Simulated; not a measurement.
**Formation enthalpy of some rock-salt solids**

Method: r²SCAN-D4 (plane waves, PAW; the unnamed code). References are measured values at room or unstated temperature, uncorrected unless marked, so that the deviations hold thermal and zero-point effects besides the level's error.

Values in eV/atom.

| solid | reference | r²SCAN-D4 | deviation (eV/atom) |
|---|---|---|---|
| rock-salt CsH | -0.281 | -0.316 | -0.035 |
| rock-salt MgSe | -1.52 | -1.493 | +0.027 |
| rock-salt SnTe (cubic form, which distorts at low temperature) | -0.315 | -0.322 | -0.007 |
| rock-salt MgS | -1.79 | -1.723 | +0.067 |
| rock-salt PbTe | -0.366 | -0.500 | -0.134 |
| rock-salt TiC | -0.956 | -1.021 | -0.065 |
| rock-salt PbSe | -0.518 | -0.677 | -0.159 |

Over these 7 solids the mean deviation is -0.044 eV/atom, the mean absolute deviation 0.071 eV/atom (median 0.065 eV/atom), and the worst case rock-salt PbSe at -0.159 eV/atom; the value is too low in 5 of 7 cases.

Spin–orbit coupling is left out, also for the solids with elements from indium on (rock-salt CsH, rock-salt SnTe, rock-salt PbTe, rock-salt PbSe); its size isn't shown.

Formation is from the elements' reference phases, gases as molecules.

Differences are worked out from the printed values.

The solid named is at each level's own relaxed cell; a reference phase can be a single point on another level's cell. Caveats: a distance lies near a switch of the dispersion term, which can move the cell (rock-salt MgSe, rock-salt MgS); symmetry holds this phase in the static calculation, where it need not be a minimum (rock-salt SnTe). The unnamed code's density-functional and Hartree–Fock values are scalar-relativistic unless marked +SOC, with PAW data made under PBE.

Not in this set, of the rock-salt solids with a reference value in our tables and a result at some level: 32 for no value at r²SCAN-D4 (not run, a failed fit, an unstable or unbound cell, or a value held back for tests); 12 for a reference of another kind, counted apart. These can be a level's best or worst cases. At least 7 more with a reference value are held back for tests. Solids without a released value at any level aren't counted. Sums of energies from LAMMPS, tight-binding programs and other DFT programs aren't taken. Layered and molecular crystals are counted apart.

References as tabulated in Wang et al. (2021), doi:10.1038/s41598-021-94550-5; the CRC Handbook; Zhang et al. (2018), doi:10.1038/s41524-018-0065-z.
